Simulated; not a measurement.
**CO+ (quartet): PBE, BLYP, r2SCAN, B97M-V, PBE0, B3LYP, wB97M-V, B2PLYP over vertical gaps between states, def2-QZVPP**

Aim: run CO+ (quartet) with these functionals over vertical gaps between states, and hold them against the top wave-function level at the same points.

Method: def2-QZVPP, all electrons in the functionals, frozen cores in the correlation of double hybrids and RPA; program: unnamed code, Gaussian basis.

Plan: PBE, BLYP, r2SCAN, B97M-V, PBE0, B3LYP, wB97M-V, B2PLYP, at charge 1, quartet; charge 1, doublet; charge 1, sextet.

## Step 1: The geometry

The geometry is a PBE0/def2-TZVP stationary point (not a proven minimum).

2 atoms, charge 1, spin multiplicity 4.

Atoms are counted from 1 here; the program's logs count them from 0.

Bond lengths: O1–C2 1.308 Å.

No dispersion term is added; B97M-V, wB97M-V hold VV10 nonlocal correlation. B3LYP takes the VWN-RPA correlation.

The geometry shown and the zero of energy belong to the point charge 1, quartet. The yardstick, UCCSD(T), and other wave-function levels (R restricted, U unrestricted, valence and pair active spaces) come from earlier runs.

## Step 2: PBE, charge 1, quartet

in.yaml

```yaml
crystal:
  periodic: [false, false, false]
  atoms:
    - {symbol: O, position_ang: [0.000000, 0.000000, 0.000000]}
    - {symbol: C, position_ang: [0.000000, 0.000000, 1.308000]}
basis:
  gaussian: {orbitals: "def2-QZVPP.json"}
total_charge: 1
magnetization: {spin_polarized: true, initial_magnetization: 3}
hamiltonian: {xc: {name: PBE}}
output: {orbitals: {seedname: orbitals}}
```

Started as:

```bash
$ dft run in.yaml --threads 1 --pin off --events-out ev --progress --plain --max-ram 2393MiB
```

What it wrote:

```text
Functional definition: PBE
  name "PBE"
  cite "Perdew, Burke & Ernzerhof, Phys. Rev. Lett. 77, 3865 (1996) doi:10.1103/PhysRevLett.77.3865"
  parent pbe
  parameter kappa = 0.804
  parameter beta = 0.06672455060314922
  exchange = pbe_x(kappa = kappa, mu = beta*pi^2/3)
  correlation = pbe_c(beta = beta)
345 factors; their error is unknown
mean field evaluation 1: about -3053.0842 eV, gradient 4.9e1 eV
mean field evaluation 2: about -2985.0559 eV, gradient 1.2e2 eV
mean field evaluation 4: about -3059.9911 eV, gradient 1.9e1 eV
mean field evaluation 8: about -3061.5314 eV, gradient 5.1e-2 eV
mean field evaluation 16: about -3061.5265 eV, gradient 6.8e-6 eV
mean field evaluation 32: about -3061.5349 eV, gradient 3.8e-3 eV
mean field -3061.52652694 eV, -112.5090246880 hartree, gradient 6.9e-6 eV, S^2 3.757734; 5 other end points of the search recorded, 0 dependent functions left out
reference -3061.52655590 eV, -112.5090257520 hartree; 8, 5 occupied and 106, 109 virtual orbitals, 345 factors
Total energy: -3061.52655590 eV, -112.5090257520 hartree
```

Run time: 6 s. Hardware: 1 thread of Arm Neoverse N1, shared host.

From the report: ⟨S²⟩ of the determinant 3.758 (pure quartet: 3.75).

## Step 3: PBE, charge 1, doublet

Edit in.yaml of step 2 so:

```diff
@@ -8,3 +8,3 @@
 total_charge: 1
-magnetization: {spin_polarized: true, initial_magnetization: 3}
+magnetization: {spin_polarized: true, initial_magnetization: 1}
 hamiltonian: {xc: {name: PBE}}
```

Launched as before.

What it wrote:

```text
Functional definition: PBE
  name "PBE"
  cite "Perdew, Burke & Ernzerhof, Phys. Rev. Lett. 77, 3865 (1996) doi:10.1103/PhysRevLett.77.3865"
  parent pbe
  parameter kappa = 0.804
  parameter beta = 0.06672455060314922
  exchange = pbe_x(kappa = kappa, mu = beta*pi^2/3)
  correlation = pbe_c(beta = beta)
345 factors; their error is unknown
mean field evaluation 1: about -3041.4539 eV, gradient 8.4e1 eV
mean field evaluation 2: about -2844.9951 eV, gradient 1.8e2 eV
mean field evaluation 4: about -3064.4184 eV, gradient 2.2e1 eV
mean field evaluation 8: about -3066.2191 eV, gradient 4.2e-2 eV
mean field evaluation 16: about -3066.2170 eV, gradient 1.8e-5 eV
mean field evaluation 32: about -3062.2936 eV, gradient 2.3e1 eV
mean field -3066.21703594 eV, -112.6813977143 hartree, gradient 1.8e-5 eV, S^2 0.771983; 4 other end points of the search recorded, 0 dependent functions left out
reference -3066.21705930 eV, -112.6813985728 hartree; 7, 6 occupied and 107, 108 virtual orbitals, 345 factors
Total energy: -3066.21705930 eV, -112.6813985728 hartree
```

Wall time 4.3 s (1 thread of Arm Neoverse N1, shared host).

From the report: ⟨S²⟩ of the determinant 0.772 (pure doublet: 0.75).

From charge 1, quartet: -4.691 eV.

## Step 4: PBE, charge 1, sextet

Edit in.yaml of step 3 so:

```diff
@@ -8,3 +8,3 @@
 total_charge: 1
-magnetization: {spin_polarized: true, initial_magnetization: 1}
+magnetization: {spin_polarized: true, initial_magnetization: 5}
 hamiltonian: {xc: {name: PBE}}
```

Launched as before.

What it wrote:

```text
Functional definition: PBE
  name "PBE"
  cite "Perdew, Burke & Ernzerhof, Phys. Rev. Lett. 77, 3865 (1996) doi:10.1103/PhysRevLett.77.3865"
  parent pbe
  parameter kappa = 0.804
  parameter beta = 0.06672455060314922
  exchange = pbe_x(kappa = kappa, mu = beta*pi^2/3)
  correlation = pbe_c(beta = beta)
345 factors; their error is unknown
mean field evaluation 1: about -3053.9244 eV, gradient 2.5e1 eV
mean field evaluation 2: about -3055.0301 eV, gradient 1.7e1 eV
mean field evaluation 4: about -3056.0191 eV, gradient 9.0e-1 eV
mean field evaluation 8: about -3056.0188 eV, gradient 1.9e-3 eV
mean field -3056.01882211 eV, -112.3066202685 hartree, gradient 4.4e-5 eV, S^2 8.753401; 0 other end points of the search recorded, 0 dependent functions left out
reference -3056.01885602 eV, -112.3066215146 hartree; 9, 4 occupied and 105, 110 virtual orbitals, 345 factors
Total energy: -3056.01885602 eV, -112.3066215146 hartree
```

Wall time 1.8 s (1 thread of Arm Neoverse N1, shared host).

From the report: ⟨S²⟩ of the determinant 8.753 (pure sextet: 8.75).

From charge 1, quartet: +5.508 eV.

## Step 5: BLYP, charge 1, quartet

Edit in.yaml of step 4 so:

```diff
@@ -8,4 +8,3 @@
 total_charge: 1
-magnetization: {spin_polarized: true, initial_magnetization: 5}
-hamiltonian: {xc: {name: PBE}}
-output: {orbitals: {seedname: orbitals}}
+magnetization: {spin_polarized: true, initial_magnetization: 3}
+hamiltonian: {xc: {name: BLYP}}
```

The command is unchanged.

What it wrote, shortened:

```text
Functional definition: BLYP
  name "BLYP"
  cite "Becke, Phys. Rev. A 38, 3098 (1988) doi:10.1103/PhysRevA.38.3098"
  cite "Lee, Yang & Parr, Phys. Rev. B 37, 785 (1988) doi:10.1103/PhysRevB.37.785"
[...]
345 factors; their error is unknown
[...]
mean field -3064.60724532 eV, -112.6222389999 hartree, gradient 3.6e-5 eV, S^2 3.754158; 6 other end points of the search recorded, 0 dependent functions left out
reference -3064.60745377 eV, -112.6222466604 hartree; 8, 5 occupied and 106, 109 virtual orbitals, 345 factors
Total energy: -3064.60745377 eV, -112.6222466604 hartree
```

It took 8.5 s on 1 thread of Arm Neoverse N1, shared host.

From the report: ⟨S²⟩ of the determinant 3.754 (pure quartet: 3.75).

## Step 6: BLYP, charge 1, doublet

Edit in.yaml of step 5 so:

```diff
@@ -8,3 +8,3 @@
 total_charge: 1
-magnetization: {spin_polarized: true, initial_magnetization: 3}
+magnetization: {spin_polarized: true, initial_magnetization: 1}
 hamiltonian: {xc: {name: BLYP}}
```

The command is unchanged.

What it wrote:

```text
Functional definition: BLYP
  name "BLYP"
  cite "Becke, Phys. Rev. A 38, 3098 (1988) doi:10.1103/PhysRevA.38.3098"
  cite "Lee, Yang & Parr, Phys. Rev. B 37, 785 (1988) doi:10.1103/PhysRevB.37.785"
  parameter beta = 0.0042
  parameter a = 0.04918
  parameter b = 0.132
  parameter c = 0.2533
  parameter d = 0.349
  exchange = b88_x(beta = beta)
  correlation = lyp_c(a = a, b = b, c = c, d = d)
345 factors; their error is unknown
mean field evaluation 1: about -3043.2388 eV, gradient 8.7e1 eV
mean field evaluation 2: about -2843.5620 eV, gradient 1.8e2 eV
mean field evaluation 4: about -3066.9249 eV, gradient 2.6e1 eV
mean field evaluation 8: about -3069.3824 eV, gradient 4.9e-2 eV
mean field evaluation 16: about -3069.3803 eV, gradient 1.1e-5 eV
mean field evaluation 32: about -3068.7673 eV, gradient 3.2e0 eV
mean field -3069.38030783 eV, -112.7976458120 hartree, gradient 2.6e-5 eV, S^2 0.765001; 4 other end points of the search recorded, 0 dependent functions left out
reference -3069.38050438 eV, -112.7976530350 hartree; 7, 6 occupied and 107, 108 virtual orbitals, 345 factors
Total energy: -3069.38050438 eV, -112.7976530350 hartree
```

It took 4.9 s on 1 thread of Arm Neoverse N1, shared host.

From the report: ⟨S²⟩ of the determinant 0.765 (pure doublet: 0.75).

From charge 1, quartet: -4.773 eV.

## Step 7: BLYP, charge 1, sextet

Edit in.yaml of step 6 so:

```diff
@@ -8,3 +8,3 @@
 total_charge: 1
-magnetization: {spin_polarized: true, initial_magnetization: 1}
+magnetization: {spin_polarized: true, initial_magnetization: 5}
 hamiltonian: {xc: {name: BLYP}}
```

The command is unchanged.

What it wrote:

```text
Functional definition: BLYP
  name "BLYP"
  cite "Becke, Phys. Rev. A 38, 3098 (1988) doi:10.1103/PhysRevA.38.3098"
  cite "Lee, Yang & Parr, Phys. Rev. B 37, 785 (1988) doi:10.1103/PhysRevB.37.785"
  parameter beta = 0.0042
  parameter a = 0.04918
  parameter b = 0.132
  parameter c = 0.2533
  parameter d = 0.349
  exchange = b88_x(beta = beta)
  correlation = lyp_c(a = a, b = b, c = c, d = d)
345 factors; their error is unknown
mean field evaluation 1: about -3056.5145 eV, gradient 2.7e1 eV
mean field evaluation 2: about -3057.5564 eV, gradient 2.0e1 eV
mean field evaluation 4: about -3058.8102 eV, gradient 8.4e-1 eV
mean field evaluation 8: about -3058.8092 eV, gradient 1.6e-3 eV
mean field -3058.80917027 eV, -112.4091636721 hartree, gradient 3.9e-5 eV, S^2 8.753063; 0 other end points of the search recorded, 0 dependent functions left out
reference -3058.80938738 eV, -112.4091716507 hartree; 9, 4 occupied and 105, 110 virtual orbitals, 345 factors
Total energy: -3058.80938738 eV, -112.4091716507 hartree
```

Wall time 2.2 s (1 thread of Arm Neoverse N1, shared host).

From the report: ⟨S²⟩ of the determinant 8.753 (pure sextet: 8.75).

From charge 1, quartet: +5.798 eV.

## Step 8: r2SCAN, charge 1, quartet

Edit in.yaml of step 7 so:

```diff
@@ -8,3 +8,3 @@
 total_charge: 1
-magnetization: {spin_polarized: true, initial_magnetization: 5}
-hamiltonian: {xc: {name: BLYP}}
+magnetization: {spin_polarized: true, initial_magnetization: 3}
+hamiltonian: {xc: {name: r2SCAN}}
```

The command is unchanged.

What it wrote, shortened:

```text
Functional definition: r2SCAN
  name "r2SCAN"
  cite "Furness, Kaplan, Ning, Perdew & Sun, J. Phys. Chem. Lett. 11, 8208 (2020) doi:10.1021/acs.jpclett.0c02405"
  cite "Furness, Kaplan, Ning, Perdew & Sun, J. Phys. Chem. Lett. 11, 9248 (2020) doi:10.1021/acs.jpclett.0c03077"
  parent r2scan
[...]
345 factors; their error is unknown
[...]
mean field -3063.66356191 eV, -112.5875592743 hartree, gradient 2.2e-5 eV, S^2 3.761440; 4 other end points of the search recorded, 0 dependent functions left out
reference -3063.66357044 eV, -112.5875595879 hartree; 8, 5 occupied and 106, 109 virtual orbitals, 345 factors
Total energy: -3063.66357044 eV, -112.5875595879 hartree
```

Run time: 16 s. Hardware: 1 thread of Arm Neoverse N1, shared host.

From the report: ⟨S²⟩ of the determinant 3.761 (pure quartet: 3.75).

## Step 9: r2SCAN, charge 1, doublet

Edit in.yaml of step 8 so:

```diff
@@ -8,3 +8,3 @@
 total_charge: 1
-magnetization: {spin_polarized: true, initial_magnetization: 3}
+magnetization: {spin_polarized: true, initial_magnetization: 1}
 hamiltonian: {xc: {name: r2SCAN}}
```

The command is unchanged.

What it wrote:

```text
Functional definition: r2SCAN
  name "r2SCAN"
  cite "Furness, Kaplan, Ning, Perdew & Sun, J. Phys. Chem. Lett. 11, 8208 (2020) doi:10.1021/acs.jpclett.0c02405"
  cite "Furness, Kaplan, Ning, Perdew & Sun, J. Phys. Chem. Lett. 11, 9248 (2020) doi:10.1021/acs.jpclett.0c03077"
  parent r2scan
  parameter k0 = 0.174
  parameter k1 = 0.065
  parameter a1 = 4.9479
  exchange = r2scan_x(k0 = k0, k1 = k1, a1 = a1)
  correlation = r2scan_c
345 factors; their error is unknown
mean field evaluation 1: about -3045.6785 eV, gradient 7.9e1 eV
mean field evaluation 2: about -2869.6357 eV, gradient 1.7e2 eV
mean field evaluation 4: about -3066.9604 eV, gradient 1.4e1 eV
mean field evaluation 8: about -3067.7409 eV, gradient 1.7e-1 eV
mean field evaluation 16: about -3067.7437 eV, gradient 1.9e-4 eV
mean field -3067.74366730 eV, -112.7375003821 hartree, gradient 6.8e-6 eV, S^2 0.825133; 2 other end points of the search recorded, 0 dependent functions left out
reference -3067.74367409 eV, -112.7375006316 hartree; 7, 6 occupied and 107, 108 virtual orbitals, 345 factors
Total energy: -3067.74367409 eV, -112.7375006316 hartree
```

Wall time 5.5 s (1 thread of Arm Neoverse N1, shared host).

From the report: ⟨S²⟩ of the determinant 0.825 (pure doublet: 0.75).

From charge 1, quartet: -4.080 eV.

## Step 10: r2SCAN, charge 1, sextet

Edit in.yaml of step 9 so:

```diff
@@ -8,3 +8,3 @@
 total_charge: 1
-magnetization: {spin_polarized: true, initial_magnetization: 1}
+magnetization: {spin_polarized: true, initial_magnetization: 5}
 hamiltonian: {xc: {name: r2SCAN}}
```

Launched as before.

What it wrote:

```text
Functional definition: r2SCAN
  name "r2SCAN"
  cite "Furness, Kaplan, Ning, Perdew & Sun, J. Phys. Chem. Lett. 11, 8208 (2020) doi:10.1021/acs.jpclett.0c02405"
  cite "Furness, Kaplan, Ning, Perdew & Sun, J. Phys. Chem. Lett. 11, 9248 (2020) doi:10.1021/acs.jpclett.0c03077"
  parent r2scan
  parameter k0 = 0.174
  parameter k1 = 0.065
  parameter a1 = 4.9479
  exchange = r2scan_x(k0 = k0, k1 = k1, a1 = a1)
  correlation = r2scan_c
345 factors; their error is unknown
mean field evaluation 1: about -3057.0370 eV, gradient 2.2e1 eV
mean field evaluation 2: about -3058.2295 eV, gradient 1.2e1 eV
mean field evaluation 4: about -3058.6448 eV, gradient 9.3e-1 eV
mean field evaluation 8: about -3058.6460 eV, gradient 4.9e-3 eV
mean field -3058.64596139 eV, -112.4031658565 hartree, gradient 2.8e-5 eV, S^2 8.756240; 0 other end points of the search recorded, 0 dependent functions left out
reference -3058.64597211 eV, -112.4031662503 hartree; 9, 4 occupied and 105, 110 virtual orbitals, 345 factors
Total energy: -3058.64597211 eV, -112.4031662503 hartree
```

Wall time 3.9 s (1 thread of Arm Neoverse N1, shared host).

From the report: ⟨S²⟩ of the determinant 8.756 (pure sextet: 8.75).

From charge 1, quartet: +5.018 eV.

## Step 11: B97M-V, charge 1, quartet

Edit in.yaml of step 10 so:

```diff
@@ -8,3 +8,3 @@
 total_charge: 1
-magnetization: {spin_polarized: true, initial_magnetization: 5}
-hamiltonian: {xc: {name: r2SCAN}}
+magnetization: {spin_polarized: true, initial_magnetization: 3}
+hamiltonian: {xc: {name: B97M-V}}
```

Launched as before.

What it wrote, shortened:

```text
Functional definition: B97M-V
  name "B97M-V"
  cite "Mardirossian & Head-Gordon, J. Chem. Phys. 142, 074111 (2015) doi:10.1063/1.4907719"
  cite "Becke, J. Chem. Phys. 107, 8554 (1997) doi:10.1063/1.475007"
  cite "Vydrov & Van Voorhis, J. Chem. Phys. 133, 244103 (2010) doi:10.1063/1.3521275"
  # Of w^i u^j: cxij and so on, Table III.
[...]
  gx(w, u) = cx00 + cx01*u + cx02*u^2 + (cx10 + cx11*u)*w
  gss(w, u) = css00 + css02*u^2 + css10*w + (css32*w^3 + css42*w^4)*u^2
  gos(w, u) = cos00 + cos01*u + cos03*u^3 + cos10*w + cos32*w^3*u^2
[...]
      + integral(e_c_pw_mod_opposite_spin*gos(b97_w_opposite, b97_u_opposite)) + vv10(b, c)
345 factors; their error is unknown
[...]
mean field -3064.25261331 eV, -112.6092065141 hartree, gradient 1.5e-5 eV, S^2 3.760703; 4 other end points of the search recorded, 0 dependent functions left out
reference -3064.25265385 eV, -112.6092080039 hartree; 8, 5 occupied and 106, 109 virtual orbitals, 345 factors
Total energy: -3064.25265385 eV, -112.6092080039 hartree
```

It took 13 s on 1 thread of Arm Neoverse N1, shared host.

From the report: ⟨S²⟩ of the determinant 3.761 (pure quartet: 3.75).

## Step 12: B97M-V, charge 1, doublet

Edit in.yaml of step 11 so:

```diff
@@ -8,3 +8,3 @@
 total_charge: 1
-magnetization: {spin_polarized: true, initial_magnetization: 3}
+magnetization: {spin_polarized: true, initial_magnetization: 1}
 hamiltonian: {xc: {name: B97M-V}}
```

Launched as before.

What it wrote, shortened:

```text
Functional definition: B97M-V
  name "B97M-V"
  cite "Mardirossian & Head-Gordon, J. Chem. Phys. 142, 074111 (2015) doi:10.1063/1.4907719"
  cite "Becke, J. Chem. Phys. 107, 8554 (1997) doi:10.1063/1.475007"
  cite "Vydrov & Van Voorhis, J. Chem. Phys. 133, 244103 (2010) doi:10.1063/1.3521275"
  # Of w^i u^j: cxij and so on, Table III.
[...]
  gx(w, u) = cx00 + cx01*u + cx02*u^2 + (cx10 + cx11*u)*w
  gss(w, u) = css00 + css02*u^2 + css10*w + (css32*w^3 + css42*w^4)*u^2
  gos(w, u) = cos00 + cos01*u + cos03*u^3 + cos10*w + cos32*w^3*u^2
[...]
      + integral(e_c_pw_mod_opposite_spin*gos(b97_w_opposite, b97_u_opposite)) + vv10(b, c)
345 factors; their error is unknown
[...]
mean field -3068.52752409 eV, -112.7663065878 hartree, gradient 6.3e-5 eV, S^2 0.801031; 1 other end points of the search recorded, 0 dependent functions left out
reference -3068.52755591 eV, -112.7663077570 hartree; 7, 6 occupied and 107, 108 virtual orbitals, 345 factors
Total energy: -3068.52755591 eV, -112.7663077570 hartree
```

Wall time 7 s (1 thread of Arm Neoverse N1, shared host).

From the report: ⟨S²⟩ of the determinant 0.801 (pure doublet: 0.75).

From charge 1, quartet: -4.275 eV.

## Step 13: B97M-V, charge 1, sextet

Edit in.yaml of step 12 so:

```diff
@@ -8,3 +8,3 @@
 total_charge: 1
-magnetization: {spin_polarized: true, initial_magnetization: 1}
+magnetization: {spin_polarized: true, initial_magnetization: 5}
 hamiltonian: {xc: {name: B97M-V}}
```

Same command.

What it wrote, shortened:

```text
Functional definition: B97M-V
  name "B97M-V"
  cite "Mardirossian & Head-Gordon, J. Chem. Phys. 142, 074111 (2015) doi:10.1063/1.4907719"
  cite "Becke, J. Chem. Phys. 107, 8554 (1997) doi:10.1063/1.475007"
  cite "Vydrov & Van Voorhis, J. Chem. Phys. 133, 244103 (2010) doi:10.1063/1.3521275"
  # Of w^i u^j: cxij and so on, Table III.
[...]
  gx(w, u) = cx00 + cx01*u + cx02*u^2 + (cx10 + cx11*u)*w
  gss(w, u) = css00 + css02*u^2 + css10*w + (css32*w^3 + css42*w^4)*u^2
  gos(w, u) = cos00 + cos01*u + cos03*u^3 + cos10*w + cos32*w^3*u^2
[...]
      + integral(e_c_pw_mod_opposite_spin*gos(b97_w_opposite, b97_u_opposite)) + vv10(b, c)
345 factors; their error is unknown
[...]
mean field -3058.97688579 eV, -112.4153271039 hartree, gradient 7.7e-5 eV, S^2 8.756331; 0 other end points of the search recorded, 0 dependent functions left out
reference -3058.97693435 eV, -112.4153288884 hartree; 9, 4 occupied and 105, 110 virtual orbitals, 345 factors
Total energy: -3058.97693435 eV, -112.4153288884 hartree
```

Wall time 6.5 s (1 thread of Arm Neoverse N1, shared host).

From the report: ⟨S²⟩ of the determinant 8.756 (pure sextet: 8.75).

From charge 1, quartet: +5.276 eV.

## Step 14: PBE0, charge 1, quartet

Edit in.yaml of step 13 so:

```diff
@@ -8,3 +8,4 @@
 total_charge: 1
-magnetization: {spin_polarized: true, initial_magnetization: 5}
-hamiltonian: {xc: {name: B97M-V}}
+magnetization: {spin_polarized: true, initial_magnetization: 3}
+hamiltonian: {xc: {name: PBE0}}
+output: {orbitals: {seedname: orbitals}}
```

The command is unchanged.

What it wrote:

```text
Functional definition: PBE0
  name "PBE0"
  cite "Adamo & Barone, J. Chem. Phys. 110, 6158 (1999) doi:10.1063/1.478522"
  cite "Perdew, Burke & Ernzerhof, Phys. Rev. Lett. 77, 3865 (1996) doi:10.1103/PhysRevLett.77.3865"
  parent pbe
  parameter a = 0.25
  parameter kappa = 0.804
  parameter beta = 0.06672455060314922
  exchange = (1 - a)*pbe_x(kappa = kappa, mu = beta*pi^2/3) + a*exact_x
  correlation = pbe_c(beta = beta)
345 factors; their error is unknown
mean field evaluation 1: about -3055.3652 eV, gradient 4.1e1 eV
mean field evaluation 2: about -3032.8633 eV, gradient 8.2e1 eV
mean field evaluation 4: about -3060.7905 eV, gradient 1.5e0 eV
mean field evaluation 8: about -3060.8028 eV, gradient 3.9e-2 eV
mean field evaluation 16: about -3060.8036 eV, gradient 1.4e-4 eV
mean field evaluation 32: about -3055.3652 eV, gradient 4.1e1 eV
mean field -3061.56454969 eV, -112.5104219983 hartree, gradient 1.2e-5 eV, S^2 3.758956; 3 other end points of the search recorded, 0 dependent functions left out
reference -3061.56457035 eV, -112.5104227573 hartree; 8, 5 occupied and 106, 109 virtual orbitals, 345 factors
Total energy: -3061.56457035 eV, -112.5104227573 hartree
```

It took 6 s on 1 thread of Arm Neoverse N1, shared host.

From the report: ⟨S²⟩ of the determinant 3.759 (pure quartet: 3.75).

## Step 15: PBE0, charge 1, doublet

Edit in.yaml of step 14 so:

```diff
@@ -8,3 +8,3 @@
 total_charge: 1
-magnetization: {spin_polarized: true, initial_magnetization: 3}
+magnetization: {spin_polarized: true, initial_magnetization: 1}
 hamiltonian: {xc: {name: PBE0}}
```

The command is unchanged.

What it wrote:

```text
Functional definition: PBE0
  name "PBE0"
  cite "Adamo & Barone, J. Chem. Phys. 110, 6158 (1999) doi:10.1063/1.478522"
  cite "Perdew, Burke & Ernzerhof, Phys. Rev. Lett. 77, 3865 (1996) doi:10.1103/PhysRevLett.77.3865"
  parent pbe
  parameter a = 0.25
  parameter kappa = 0.804
  parameter beta = 0.06672455060314922
  exchange = (1 - a)*pbe_x(kappa = kappa, mu = beta*pi^2/3) + a*exact_x
  correlation = pbe_c(beta = beta)
345 factors; their error is unknown
mean field evaluation 1: about -3045.7278 eV, gradient 7.4e1 eV
mean field evaluation 2: about -2888.0783 eV, gradient 1.7e2 eV
mean field evaluation 4: about -3065.4611 eV, gradient 5.5e0 eV
mean field evaluation 8: about -3065.5961 eV, gradient 1.7e-1 eV
mean field evaluation 16: about -3065.6032 eV, gradient 4.8e-4 eV
mean field -3065.60318468 eV, -112.6588390967 hartree, gradient 5.5e-5 eV, S^2 0.807478; 3 other end points of the search recorded, 0 dependent functions left out
reference -3065.60320140 eV, -112.6588397109 hartree; 7, 6 occupied and 107, 108 virtual orbitals, 345 factors
Total energy: -3065.60320140 eV, -112.6588397109 hartree
```

It took 3.4 s on 1 thread of Arm Neoverse N1, shared host.

From the report: ⟨S²⟩ of the determinant 0.807 (pure doublet: 0.75).

From charge 1, quartet: -4.039 eV.

(Part 1 of 2 ends here.)
